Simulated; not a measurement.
# CN₂O₂: geometry

Wanted for CN₂O₂: geometry.

Computed with an electronic-structure code (the levels named in each step, unless a step's input says otherwise).

### 1 The structure to begin with

Bond lengths: N1–N2 1.098 Å, O3–C4 1.144 Å, C4–O5 1.144 Å. Angles: O3–C4–O5 179.6°.

Structure file:

```xyz
5

N     0.0663   -0.5284    1.5519
N     0.4190   -0.3277    2.5723
O     0.9789    0.1365   -1.3849
C    -0.1547    0.2704   -1.3102
O    -1.2876    0.4100   -1.2420
```

### 2 A rough first relaxation, PBE-D4/def2-SVP

Contents of input.yaml:

```yaml
crystal:
  periodic: [false, false, false]
  atoms:
    - { symbol: "N", position_ang: [0.06631, -0.52839, 1.55192] }
    - { symbol: "N", position_ang: [0.41899, -0.32772, 2.57232] }
    - { symbol: O, position_ang: [0.9789, 0.13648, -1.38495] }
    - { symbol: C, position_ang: [-0.1547, 0.27042, -1.31023] }
    - { symbol: O, position_ang: [-1.28762, 0.41001, -1.24204] }
basis:
  gaussian: { orbitals: def2-SVP }
hamiltonian:
  xc: pbe
  dispersion: d4
relax:
  f_tol: 0.03
  max_steps: 200
```

Launch:

```console
dft run input.yaml --threads 4 --pin off --max-ram 10240MiB --backend cpu --events-out ev --progress --plain --runs-dir out
```

After this run come: Relaxation, PBE0-D4/def2-TZVPP.

**Question.** What will these runs give? Wanted: N1–N2 at PBE0-D4/def2-TZVPP; O3–C4 at PBE0-D4/def2-TZVPP; C4–O5 at PBE0-D4/def2-TZVPP.

The runs gave:

```
                   quantity    value
N1–N2 at PBE0-D4/def2-TZVPP  1.089 Å
O3–C4 at PBE0-D4/def2-TZVPP  1.157 Å
C4–O5 at PBE0-D4/def2-TZVPP  1.157 Å
```

What this shows: The geometry at PBE0-D4/def2-TZVPP gives a rotational constant A of 0.39386 cm⁻¹ for the commonest isotopes; measured is 0.396337 cm⁻¹ (“Spectra of CO2-N2 dimer in the 4.2 micron region: symmetry breaking of the intramolecular CO2 bend, the intermolecular bend and higher K-values for the fundamental”, 2020, arxiv:2006.14478), a miss of -0.6 %. Ground-state constants hold zero-point motion.

**Sources of the measured values.**

“Spectra of CO2-N2 dimer in the 4.2 micron region: symmetry breaking of the intramolecular CO2 bend, the intermolecular bend and higher K-values for the fundamental”, 2020, arxiv:2006.14478 reports, for the gas of CN2O2: rotational constant 0.396337 ± 0.000019 cm⁻¹.

Of two timed runs behind this (inputs of 5 atoms), the shorter took 4.5 s of wall time and the longer 23 s, on 4 threads of AMD EPYC 7R43 (Zen 3). Among them: PBE0-D4/def2-TZVPP relaxation, 23 s. The hosts were shared, so the times are rough. The program was a development build.
